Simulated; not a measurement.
Task: SrVO$_{3}$ (cubic perovskite, Pm-3m) is relaxed with PBE (plane waves, PAW). What lattice parameters of the conventional cell result?

Result: a = 3.858 Å.

Task: Is it a metal or does it have a gap at this level?

Result: No gap at this level.

Measured, for comparison: a (Å) 3.842 [temperature not stated; as given in Samuel D. Marks, Lin Lin, Peng Zuo et al., Physical Review Materials (2021), arXiv:2103.05797] against 3.858. The calculation is for a static lattice.

The PBE relaxation kept the symmetry of its start; of distortions, only those at the zone centre were tested. The workflow began spin-polarised and lost its moments. No Hubbard U is applied. The compound may be a true metal, but semilocal functionals without U, or a wrong spin order, can also close a gap. Spin–orbit coupling is left out wherever it is not named.

Potentials: the later of the program's two PAW sets.
